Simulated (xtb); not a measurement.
# GFN2-xTB run of C4H5N ((Z)-2-Butenenitrile)

Aim: a geometry optimisation of C4H5N ((Z)-2-Butenenitrile). 

The results are computed with xtb 6.7.1 later snapshot.

1 further run of the same task is left out (set aside as unsound or not needed).

## (1) The structure to begin with

The species is C4H5N (10 atoms), meant as a singlet with charge 0. SMILES: `C/C=C\C#N`. The shape is that of a PBE0-D4/def2-TZVP optimisation. The run starts from this shape.

Bond lengths: C1–C2 1.482 Å, C2–C3 1.335 Å, C3–C4 1.422 Å, C4–N5 1.153 Å, C1–H6 1.090 Å, C1–H7 1.094 Å, C1–H8 1.094 Å, C2–H9 1.087 Å, C3–H10 1.084 Å. Some angles: C1–C2–C3 125.9°, C2–C3–C4 122.8°, C3–C4–N5 179.4°, C1–C2–H9 117.0°, C3–C2–H9 117.1°, C2–C1–H6 112.1°, C2–C1–H7 110.3°, C2–C1–H8 110.3°, C2–C3–H10 121.1°, C4–C3–H10 116.1°.

## (2) A geometry optimisation at GFN2-xTB

Input file input.inp:

```
$chrg 0
$spin 0
$end
```

Input file struc.xyz:

```xyz
10
(Z)-2-Butenenitrile
C     -0.87435    -0.90341     0.32939
C      0.49954    -0.37078     0.49072
C      1.00034     0.70319    -0.12393
C      0.24592     1.48886    -1.03775
N     -0.35555     2.13346    -1.78025
H     -1.46490    -0.30979    -0.36883
H     -0.84103    -1.93714    -0.02832
H     -1.38871    -0.92542     1.29511
H      1.15835    -0.90338     1.17121
H      2.02040     1.02439     0.05265
```

Run with:

```console
$ xtb -o vtight -I input.inp --gfn 2 --parallel 1 -- struc.xyz | tee struc.out
```

What values should one expect? Wanted: total energy at the end; dipole moment; HOMO energy; LUMO energy; HOMO–LUMO gap; dispersion energy; mean polarisability.

Computed results:

At GFN2-xTB:

| quantity | value |
| --- | --- |
| total energy at the end | -13.96431 Eh |
| dipole moment | 4.06 D |
| HOMO energy | -11.42 eV |
| LUMO energy | -7.34 eV |
| HOMO–LUMO gap | 4.08 eV |
| dispersion energy | -13.15 kJ/mol |
| mean polarisability (D4 model) | 52.0 bohr³ |

What this shows: At the final geometry: Bond lengths: C1–C2 1.486 Å, C2–C3 1.334 Å, C3–C4 1.408 Å, C4–N5 1.147 Å, C1–H6 1.087 Å, C1–H7 1.090 Å, C1–H8 1.090 Å, C2–H9 1.082 Å, C3–H10 1.082 Å. Some angles: C1–C2–C3 124.8°, C2–C3–C4 123.2°, C3–C4–N5 179.1°, C1–C2–H9 116.1°, C3–C2–H9 119.1°, C2–C1–H6 111.3°, C2–C1–H7 109.9°, C2–C1–H8 109.9°, C2–C3–H10 121.9°, C4–C3–H10 114.9°. The optimisation took 9 steps and changed the energy by -0.012 eV. Mulliken charges run from -0.24 on N5 to +0.12 on C4. The measured dipole moment is 4.08 D (NIST CCCBDB); the computed value is 0.02 D (0.5 %) too low.

**Sources of the measured values.**

From NIST CCCBDB, for the gas: dipole moment 4.08 D.

The xtb run behind this (10 atoms in its input) took 0.06 s of wall time on one thread of Arm Neoverse V1. The host was shared with other jobs, which can slow a run.
